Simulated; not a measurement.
According to PBE+D3(BJ) in a plane-wave PAW code, Cu in the fcc (Cu type) structure (Fm-3m) relaxes to a = 3.563 Å. Cu has 12 nearest neighbours from 2.52 Å (cuboctahedral).

Electronic character: metallic (no gap).

Measured, for comparison: a (Å) 3.595 [static lattice; 0 K; as given in Gábor I. Csonka, John P. Perdew, Adrienn Ruzsinszky et al., Physical Review B (2009), arXiv:0903.4037] against 3.563. The calculation is for a static lattice.

The cell was relaxed with PBE+D3(BJ) under the symmetry of its start. No spin polarisation was allowed. The pairwise dispersion correction was not fitted to metals.

Potentials: the later of the program's two PAW sets.
